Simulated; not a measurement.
# BSiH (singlet): r2SCANh, CAM-B3LYP over a scan of the distance Si1–B2, cc-pVDZ, part 2 of 2

Gaussian basis; cc-pVDZ, all electrons in the functionals.

### 14 CAM-B3LYP, 1.821 Å

Contents of in.yaml:

```yaml
crystal:
  periodic: [false, false, false]
  atoms:
    - {symbol: Si, position_ang: [0.000000, 0.000000, 0.101712]}
    - {symbol: B, position_ang: [0.000000, 0.000000, -1.719288]}
    - {symbol: H, position_ang: [0.000000, 0.000000, 1.617577]}
basis:
  gaussian: {orbitals: cc-pVDZ}
magnetization: {spin_polarized: true, initial_magnetization: 0}
hamiltonian: {xc: {name: CAM-B3LYP}}
```

The run is started by

```sh
$ dft run in.yaml --threads 1 --pin off --events-out ev --progress --plain --max-ram 2393MiB
```

The program printed, cut to the lines that bear on the results:

```text
Functional definition: CAM-B3LYP
  name "CAM-B3LYP"
  cite "Yanai, Tew & Handy, Chem. Phys. Lett. 393, 51 (2004) doi:10.1016/j.cplett.2004.06.011"
  cite "Iikura, Tsuneda, Yanai & Hirao, J. Chem. Phys. 115, 3540 (2001) doi:10.1063/1.1383587"
  cite "Becke, Phys. Rev. A 38, 3098 (1988) doi:10.1103/PhysRevA.38.3098"
  cite "Lee, Yang & Parr, Phys. Rev. B 37, 785 (1988) doi:10.1103/PhysRevB.37.785"
  cite "Vosko, Wilk & Nusair, Can. J. Phys. 58, 1200 (1980) doi:10.1139/p80-159"
[...]
  # Exact exchange under (alpha + beta erf(omega r))/r, Becke's under what is left of 1/r.
[...]
360 factors; integrals over basis functions are off by at most 1.2e-3 eV
133 factors; integrals over basis functions are off by at most 1.6e-5 eV
[...]
mean field -8562.67239313 eV, -314.6724064596 hartree, gradient 2.4e-6 eV, S^2 1.073434; 8 other end points of the search recorded, 0 dependent functions left out
reference -8562.67248233 eV, -314.6724097379 hartree; 10, 10 occupied and 27, 27 virtual orbitals, 360 factors
Total energy: -8562.67248233 eV, -314.6724097379 hartree
```

Run time: 7 s. Hardware: 1 thread of Arm Neoverse V1, shared host.

From the report: ⟨S²⟩ of the determinant 1.073 (pure singlet: 0.00). The determinant is far from a pure spin state, so its energy mixes those of several spin states (harmless only where they are near-degenerate, as at dissociation).

### 15 CAM-B3LYP, 2.039 Å

Contents of in.yaml:

```yaml
crystal:
  periodic: [false, false, false]
  atoms:
    - {symbol: Si, position_ang: [0.000000, 0.000000, 0.174230]}
    - {symbol: B, position_ang: [0.000000, 0.000000, -1.864326]}
    - {symbol: H, position_ang: [0.000000, 0.000000, 1.690095]}
basis:
  gaussian: {orbitals: cc-pVDZ}
magnetization: {spin_polarized: true, initial_magnetization: 0}
hamiltonian: {xc: {name: CAM-B3LYP}}
```

The command is unchanged.

The program printed, cut to the lines that bear on the results:

```text
Functional definition: CAM-B3LYP
  name "CAM-B3LYP"
  cite "Yanai, Tew & Handy, Chem. Phys. Lett. 393, 51 (2004) doi:10.1016/j.cplett.2004.06.011"
  cite "Iikura, Tsuneda, Yanai & Hirao, J. Chem. Phys. 115, 3540 (2001) doi:10.1063/1.1383587"
  cite "Becke, Phys. Rev. A 38, 3098 (1988) doi:10.1103/PhysRevA.38.3098"
  cite "Lee, Yang & Parr, Phys. Rev. B 37, 785 (1988) doi:10.1103/PhysRevB.37.785"
  cite "Vosko, Wilk & Nusair, Can. J. Phys. 58, 1200 (1980) doi:10.1139/p80-159"
[...]
  # Exact exchange under (alpha + beta erf(omega r))/r, Becke's under what is left of 1/r.
[...]
360 factors; integrals over basis functions are off by at most 1.3e-3 eV
133 factors; integrals over basis functions are off by at most 2.2e-5 eV
[...]
mean field -8562.95972784 eV, -314.6829658156 hartree, gradient 2.2e-5 eV, S^2 1.005703; 6 other end points of the search recorded, 0 dependent functions left out
reference -8562.95982045 eV, -314.6829692191 hartree; 10, 10 occupied and 27, 27 virtual orbitals, 360 factors
Total energy: -8562.95982045 eV, -314.6829692191 hartree
```

Run time: 3.7 s. Hardware: 1 thread of Arm Neoverse V1, shared host.

From the report: ⟨S²⟩ of the determinant 1.006 (pure singlet: 0.00). The determinant is far from a pure spin state, so its energy mixes those of several spin states (harmless only where they are near-degenerate, as at dissociation).

### 16 CAM-B3LYP, 2.260 Å

Contents of in.yaml:

```yaml
crystal:
  periodic: [false, false, false]
  atoms:
    - {symbol: Si, position_ang: [0.000000, 0.000000, 0.248045]}
    - {symbol: B, position_ang: [0.000000, 0.000000, -2.011955]}
    - {symbol: H, position_ang: [0.000000, 0.000000, 1.763910]}
basis:
  gaussian: {orbitals: cc-pVDZ}
magnetization: {spin_polarized: true, initial_magnetization: 0}
hamiltonian: {xc: {name: CAM-B3LYP}}
```

Same command.

The program printed, cut to the lines that bear on the results:

```text
Functional definition: CAM-B3LYP
  name "CAM-B3LYP"
  cite "Yanai, Tew & Handy, Chem. Phys. Lett. 393, 51 (2004) doi:10.1016/j.cplett.2004.06.011"
  cite "Iikura, Tsuneda, Yanai & Hirao, J. Chem. Phys. 115, 3540 (2001) doi:10.1063/1.1383587"
  cite "Becke, Phys. Rev. A 38, 3098 (1988) doi:10.1103/PhysRevA.38.3098"
  cite "Lee, Yang & Parr, Phys. Rev. B 37, 785 (1988) doi:10.1103/PhysRevB.37.785"
  cite "Vosko, Wilk & Nusair, Can. J. Phys. 58, 1200 (1980) doi:10.1139/p80-159"
[...]
  # Exact exchange under (alpha + beta erf(omega r))/r, Becke's under what is left of 1/r.
[...]
360 factors; integrals over basis functions are off by at most 1.3e-3 eV
133 factors; integrals over basis functions are off by at most 1.7e-5 eV
[...]
mean field -8562.70083131 eV, -314.6734515437 hartree, gradient 1.3e-5 eV, S^2 1.005694; 8 other end points of the search recorded, 0 dependent functions left out
reference -8562.70092623 eV, -314.6734550317 hartree; 10, 10 occupied and 27, 27 virtual orbitals, 360 factors
Total energy: -8562.70092623 eV, -314.6734550317 hartree
```

Wall time 4.8 s (1 thread of Arm Neoverse V1, shared host).

From the report: ⟨S²⟩ of the determinant 1.006 (pure singlet: 0.00). The determinant is far from a pure spin state, so its energy mixes those of several spin states (harmless only where they are near-degenerate, as at dissociation).

### 17 CAM-B3LYP, 2.468 Å

Contents of in.yaml:

```yaml
crystal:
  periodic: [false, false, false]
  atoms:
    - {symbol: Si, position_ang: [0.000000, 0.000000, 0.317378]}
    - {symbol: B, position_ang: [0.000000, 0.000000, -2.150622]}
    - {symbol: H, position_ang: [0.000000, 0.000000, 1.833243]}
basis:
  gaussian: {orbitals: cc-pVDZ}
magnetization: {spin_polarized: true, initial_magnetization: 0}
hamiltonian: {xc: {name: CAM-B3LYP}}
```

The command is unchanged.

The program printed, cut to the lines that bear on the results:

```text
Functional definition: CAM-B3LYP
  name "CAM-B3LYP"
  cite "Yanai, Tew & Handy, Chem. Phys. Lett. 393, 51 (2004) doi:10.1016/j.cplett.2004.06.011"
  cite "Iikura, Tsuneda, Yanai & Hirao, J. Chem. Phys. 115, 3540 (2001) doi:10.1063/1.1383587"
  cite "Becke, Phys. Rev. A 38, 3098 (1988) doi:10.1103/PhysRevA.38.3098"
  cite "Lee, Yang & Parr, Phys. Rev. B 37, 785 (1988) doi:10.1103/PhysRevB.37.785"
  cite "Vosko, Wilk & Nusair, Can. J. Phys. 58, 1200 (1980) doi:10.1139/p80-159"
[...]
  # Exact exchange under (alpha + beta erf(omega r))/r, Becke's under what is left of 1/r.
[...]
360 factors; integrals over basis functions are off by at most 1.4e-3 eV
133 factors; integrals over basis functions are off by at most 2.0e-5 eV
[...]
mean field -8562.26517671 eV, -314.6574415321 hartree, gradient 1.6e-6 eV, S^2 1.005654; 10 other end points of the search recorded, 0 dependent functions left out
reference -8562.26527354 eV, -314.6574450908 hartree; 10, 10 occupied and 27, 27 virtual orbitals, 360 factors
Total energy: -8562.26527354 eV, -314.6574450908 hartree
```

Run time: 5.5 s. Hardware: 1 thread of Arm Neoverse V1, shared host.

From the report: ⟨S²⟩ of the determinant 1.006 (pure singlet: 0.00). The determinant is far from a pure spin state, so its energy mixes those of several spin states (harmless only where they are near-degenerate, as at dissociation).

### 18 CAM-B3LYP, 2.857 Å

Contents of in.yaml:

```yaml
crystal:
  periodic: [false, false, false]
  atoms:
    - {symbol: Si, position_ang: [0.000000, 0.000000, -0.447045]}
    - {symbol: B, position_ang: [0.000000, 0.000000, 2.409955]}
    - {symbol: H, position_ang: [0.000000, 0.000000, -1.962910]}
basis:
  gaussian: {orbitals: cc-pVDZ}
magnetization: {spin_polarized: true, initial_magnetization: 0}
hamiltonian: {xc: {name: CAM-B3LYP}}
```

Launched as before.

The program printed, cut to the lines that bear on the results:

```text
Functional definition: CAM-B3LYP
  name "CAM-B3LYP"
  cite "Yanai, Tew & Handy, Chem. Phys. Lett. 393, 51 (2004) doi:10.1016/j.cplett.2004.06.011"
  cite "Iikura, Tsuneda, Yanai & Hirao, J. Chem. Phys. 115, 3540 (2001) doi:10.1063/1.1383587"
  cite "Becke, Phys. Rev. A 38, 3098 (1988) doi:10.1103/PhysRevA.38.3098"
  cite "Lee, Yang & Parr, Phys. Rev. B 37, 785 (1988) doi:10.1103/PhysRevB.37.785"
  cite "Vosko, Wilk & Nusair, Can. J. Phys. 58, 1200 (1980) doi:10.1139/p80-159"
[...]
  # Exact exchange under (alpha + beta erf(omega r))/r, Becke's under what is left of 1/r.
[...]
362 factors; integrals over basis functions are off by at most 1.4e-3 eV
133 factors; integrals over basis functions are off by at most 1.3e-5 eV
[...]
mean field -8561.67963051 eV, -314.6359231064 hartree, gradient 8.2e-6 eV, S^2 1.010230; 11 other end points of the search recorded, 0 dependent functions left out
reference -8561.67973006 eV, -314.6359267646 hartree; 10, 10 occupied and 27, 27 virtual orbitals, 362 factors
Total energy: -8561.67973006 eV, -314.6359267646 hartree
```

Wall time 6.5 s (1 thread of Arm Neoverse V1, shared host).

From the report: ⟨S²⟩ of the determinant 1.010 (pure singlet: 0.00). The determinant is far from a pure spin state, so its energy mixes those of several spin states (harmless only where they are near-degenerate, as at dissociation).

### 19 CAM-B3LYP, 3.283 Å

Contents of in.yaml:

```yaml
crystal:
  periodic: [false, false, false]
  atoms:
    - {symbol: Si, position_ang: [0.000000, 0.000000, 0.589045]}
    - {symbol: B, position_ang: [0.000000, 0.000000, -2.693955]}
    - {symbol: H, position_ang: [0.000000, 0.000000, 2.104910]}
basis:
  gaussian: {orbitals: cc-pVDZ}
magnetization: {spin_polarized: true, initial_magnetization: 0}
hamiltonian: {xc: {name: CAM-B3LYP}}
```

Same command.

The program printed, cut to the lines that bear on the results:

```text
Functional definition: CAM-B3LYP
  name "CAM-B3LYP"
  cite "Yanai, Tew & Handy, Chem. Phys. Lett. 393, 51 (2004) doi:10.1016/j.cplett.2004.06.011"
  cite "Iikura, Tsuneda, Yanai & Hirao, J. Chem. Phys. 115, 3540 (2001) doi:10.1063/1.1383587"
  cite "Becke, Phys. Rev. A 38, 3098 (1988) doi:10.1103/PhysRevA.38.3098"
  cite "Lee, Yang & Parr, Phys. Rev. B 37, 785 (1988) doi:10.1103/PhysRevB.37.785"
  cite "Vosko, Wilk & Nusair, Can. J. Phys. 58, 1200 (1980) doi:10.1139/p80-159"
[...]
  # Exact exchange under (alpha + beta erf(omega r))/r, Becke's under what is left of 1/r.
[...]
362 factors; integrals over basis functions are off by at most 1.4e-3 eV
133 factors; integrals over basis functions are off by at most 1.3e-5 eV
[...]
mean field -8561.48477542 eV, -314.6287623138 hartree, gradient 2.0e-6 eV, S^2 1.008707; 11 other end points of the search recorded, 0 dependent functions left out
reference -8561.48488192 eV, -314.6287662278 hartree; 10, 10 occupied and 27, 27 virtual orbitals, 362 factors
Total energy: -8561.48488192 eV, -314.6287662278 hartree
```

Wall time 6.5 s (1 thread of Arm Neoverse V1, shared host).

From the report: ⟨S²⟩ of the determinant 1.009 (pure singlet: 0.00). The determinant is far from a pure spin state, so its energy mixes those of several spin states (harmless only where they are near-degenerate, as at dissociation).

### 20 CAM-B3LYP, 3.682 Å

Contents of in.yaml:

```yaml
crystal:
  periodic: [false, false, false]
  atoms:
    - {symbol: Si, position_ang: [0.000000, 0.000000, 0.722045]}
    - {symbol: B, position_ang: [0.000000, 0.000000, -2.959955]}
    - {symbol: H, position_ang: [0.000000, 0.000000, 2.237910]}
basis:
  gaussian: {orbitals: cc-pVDZ}
magnetization: {spin_polarized: true, initial_magnetization: 0}
hamiltonian: {xc: {name: CAM-B3LYP}}
```

Same command.

The program printed, cut to the lines that bear on the results:

```text
Functional definition: CAM-B3LYP
  name "CAM-B3LYP"
  cite "Yanai, Tew & Handy, Chem. Phys. Lett. 393, 51 (2004) doi:10.1016/j.cplett.2004.06.011"
  cite "Iikura, Tsuneda, Yanai & Hirao, J. Chem. Phys. 115, 3540 (2001) doi:10.1063/1.1383587"
  cite "Becke, Phys. Rev. A 38, 3098 (1988) doi:10.1103/PhysRevA.38.3098"
  cite "Lee, Yang & Parr, Phys. Rev. B 37, 785 (1988) doi:10.1103/PhysRevB.37.785"
  cite "Vosko, Wilk & Nusair, Can. J. Phys. 58, 1200 (1980) doi:10.1139/p80-159"
[...]
  # Exact exchange under (alpha + beta erf(omega r))/r, Becke's under what is left of 1/r.
[...]
362 factors; integrals over basis functions are off by at most 1.4e-3 eV
133 factors; integrals over basis functions are off by at most 1.8e-5 eV
[...]
mean field -8561.42080434 eV, -314.6264114202 hartree, gradient 3.3e-6 eV, S^2 1.007986; 10 other end points of the search recorded, 0 dependent functions left out
reference -8561.42091433 eV, -314.6264154621 hartree; 10, 10 occupied and 27, 27 virtual orbitals, 362 factors
Total energy: -8561.42091433 eV, -314.6264154621 hartree
```

It took 6 s on 1 thread of Arm Neoverse V1, shared host.

From the report: ⟨S²⟩ of the determinant 1.008 (pure singlet: 0.00). The determinant is far from a pure spin state, so its energy mixes those of several spin states (harmless only where they are near-degenerate, as at dissociation).

### 21 CAM-B3LYP, 4.531 Å

Contents of in.yaml:

```yaml
crystal:
  periodic: [false, false, false]
  atoms:
    - {symbol: Si, position_ang: [0.000000, 0.000000, 1.005045]}
    - {symbol: B, position_ang: [0.000000, 0.000000, -3.525955]}
    - {symbol: H, position_ang: [0.000000, 0.000000, 2.520910]}
basis:
  gaussian: {orbitals: cc-pVDZ}
magnetization: {spin_polarized: true, initial_magnetization: 0}
hamiltonian: {xc: {name: CAM-B3LYP}}
```

Same command.

The program printed, cut to the lines that bear on the results:

```text
Functional definition: CAM-B3LYP
  name "CAM-B3LYP"
  cite "Yanai, Tew & Handy, Chem. Phys. Lett. 393, 51 (2004) doi:10.1016/j.cplett.2004.06.011"
  cite "Iikura, Tsuneda, Yanai & Hirao, J. Chem. Phys. 115, 3540 (2001) doi:10.1063/1.1383587"
  cite "Becke, Phys. Rev. A 38, 3098 (1988) doi:10.1103/PhysRevA.38.3098"
  cite "Lee, Yang & Parr, Phys. Rev. B 37, 785 (1988) doi:10.1103/PhysRevB.37.785"
  cite "Vosko, Wilk & Nusair, Can. J. Phys. 58, 1200 (1980) doi:10.1139/p80-159"
[...]
  # Exact exchange under (alpha + beta erf(omega r))/r, Becke's under what is left of 1/r.
[...]
362 factors; integrals over basis functions are off by at most 1.4e-3 eV
133 factors; integrals over basis functions are off by at most 1.8e-5 eV
[...]
mean field -8561.37263070 eV, -314.6246410715 hartree, gradient 3.9e-6 eV, S^2 1.007479; 12 other end points of the search recorded, 0 dependent functions left out
reference -8561.37274679 eV, -314.6246453377 hartree; 10, 10 occupied and 27, 27 virtual orbitals, 362 factors
Total energy: -8561.37274679 eV, -314.6246453377 hartree
```

Wall time 7.5 s (1 thread of Arm Neoverse V1, shared host).

From the report: ⟨S²⟩ of the determinant 1.007 (pure singlet: 0.00). The determinant is far from a pure spin state, so its energy mixes those of several spin states (harmless only where they are near-degenerate, as at dissociation).

From 3.682 Å: +48.2 meV.

### 22 CAM-B3LYP, 5.519 Å

Contents of in.yaml:

```yaml
crystal:
  periodic: [false, false, false]
  atoms:
    - {symbol: Si, position_ang: [0.000000, 0.000000, 1.334378]}
    - {symbol: B, position_ang: [0.000000, 0.000000, -4.184622]}
    - {symbol: H, position_ang: [0.000000, 0.000000, 2.850243]}
basis:
  gaussian: {orbitals: cc-pVDZ}
magnetization: {spin_polarized: true, initial_magnetization: 0}
hamiltonian: {xc: {name: CAM-B3LYP}}
```

Same command.

The program printed, cut to the lines that bear on the results:

```text
Functional definition: CAM-B3LYP
  name "CAM-B3LYP"
  cite "Yanai, Tew & Handy, Chem. Phys. Lett. 393, 51 (2004) doi:10.1016/j.cplett.2004.06.011"
  cite "Iikura, Tsuneda, Yanai & Hirao, J. Chem. Phys. 115, 3540 (2001) doi:10.1063/1.1383587"
  cite "Becke, Phys. Rev. A 38, 3098 (1988) doi:10.1103/PhysRevA.38.3098"
  cite "Lee, Yang & Parr, Phys. Rev. B 37, 785 (1988) doi:10.1103/PhysRevB.37.785"
  cite "Vosko, Wilk & Nusair, Can. J. Phys. 58, 1200 (1980) doi:10.1139/p80-159"
[...]
  # Exact exchange under (alpha + beta erf(omega r))/r, Becke's under what is left of 1/r.
[...]
362 factors; integrals over basis functions are off by at most 1.4e-3 eV
133 factors; integrals over basis functions are off by at most 1.8e-5 eV
[...]
mean field -8561.36033746 eV, -314.6241893032 hartree, gradient 2.0e-6 eV, S^2 1.007361; 12 other end points of the search recorded, 0 dependent functions left out
reference -8561.36046186 eV, -314.6241938747 hartree; 10, 10 occupied and 27, 27 virtual orbitals, 362 factors
Total energy: -8561.36046186 eV, -314.6241938747 hartree
```

Wall time 9.5 s (1 thread of Arm Neoverse V1, shared host).

From the report: ⟨S²⟩ of the determinant 1.007 (pure singlet: 0.00). The determinant is far from a pure spin state, so its energy mixes those of several spin states (harmless only where they are near-degenerate, as at dissociation).

From 3.682 Å: +60.5 meV.

### 23 CAM-B3LYP, 6.788 Å

Contents of in.yaml:

```yaml
crystal:
  periodic: [false, false, false]
  atoms:
    - {symbol: Si, position_ang: [0.000000, 0.000000, -1.757378]}
    - {symbol: B, position_ang: [0.000000, 0.000000, 5.030622]}
    - {symbol: H, position_ang: [0.000000, 0.000000, -3.273243]}
basis:
  gaussian: {orbitals: cc-pVDZ}
magnetization: {spin_polarized: true, initial_magnetization: 0}
hamiltonian: {xc: {name: CAM-B3LYP}}
```

The command is unchanged.

The program printed, cut to the lines that bear on the results:

```text
Functional definition: CAM-B3LYP
  name "CAM-B3LYP"
  cite "Yanai, Tew & Handy, Chem. Phys. Lett. 393, 51 (2004) doi:10.1016/j.cplett.2004.06.011"
  cite "Iikura, Tsuneda, Yanai & Hirao, J. Chem. Phys. 115, 3540 (2001) doi:10.1063/1.1383587"
  cite "Becke, Phys. Rev. A 38, 3098 (1988) doi:10.1103/PhysRevA.38.3098"
  cite "Lee, Yang & Parr, Phys. Rev. B 37, 785 (1988) doi:10.1103/PhysRevB.37.785"
  cite "Vosko, Wilk & Nusair, Can. J. Phys. 58, 1200 (1980) doi:10.1139/p80-159"
[...]
  # Exact exchange under (alpha + beta erf(omega r))/r, Becke's under what is left of 1/r.
[...]
362 factors; integrals over basis functions are off by at most 1.4e-3 eV
133 factors; integrals over basis functions are off by at most 1.4e-5 eV
[...]
mean field -8561.35746199 eV, -314.6240836318 hartree, gradient 3.3e-6 eV, S^2 1.007348; 11 other end points of the search recorded, 0 dependent functions left out
reference -8561.35759655 eV, -314.6240885767 hartree; 10, 10 occupied and 27, 27 virtual orbitals, 362 factors
Total energy: -8561.35759655 eV, -314.6240885767 hartree
```

It took 10 s on 1 thread of Arm Neoverse V1, shared host.

From the report: ⟨S²⟩ of the determinant 1.007 (pure singlet: 0.00). The determinant is far from a pure spin state, so its energy mixes those of several spin states (harmless only where they are near-degenerate, as at dissociation).

From 3.682 Å: +63.3 meV.

### 24 Against the wave-function levels

The yardstick is UCCSDT(Q), where the cluster series has nearly closed. It comes from earlier runs at the same points. Energies in meV, counted from 3.682 Å; blanks weren't run or aren't comparable.

```tsv
level	1.613 Å	1.821 Å	2.039 Å	2.260 Å	2.468 Å	2.857 Å	3.283 Å	3.682 Å	4.531 Å	5.519 Å	6.788 Å
UCCSDT(Q)								0.0	36.0	50.0	55.0
r2SCANh	-1291.1	-1841.9	-2046.2	-1816.3	-1398.1	-582.2	-143.7	0.0	88.9	107.2	111.1
CAM-B3LYP	-830.0	-1251.6	-1538.9	-1280.0	-844.4	-258.8	-64.0	0.0	48.2	60.5	63.3
```

Largest miss and mean time a point (UCCSDT(Q) took 24 s a point; shared hosts):

```tsv
level	largest miss (meV)	where	time a point
r2SCANh	+57.2	5.519 Å	18 s
CAM-B3LYP	+12.1	4.531 Å	6.5 s
```

### 25 Summary of results

The summary covers parts 1 to 2.

| quantity | value |
| --- | --- |
| span of the UCCSDT(Q) curve (points where it is known) | 55.0 meV |
| largest miss, r2SCANh | +57.2 meV (5.519 Å) |
| largest miss, CAM-B3LYP | +12.1 meV (4.531 Å) |

In words: Misses are known at 3 of 10 points at best, and only functionals with that many are ranked. Of the functionals, CAM-B3LYP keep the smallest largest miss at the points compared (at most 12.1 meV) and r2SCANh strays most (57.2 meV, at 5.519 Å). r2SCANh, CAM-B3LYP clearly break the spin symmetry at some points (⟨S²⟩ up to 1.15 above the pure value), so energy there is bought with a mixed spin. Functionals and the yardstick converge differently with the basis, so part of each miss in cc-pVDZ is the basis. The program flags that the yardstick's amplitudes may have other solutions at some points.
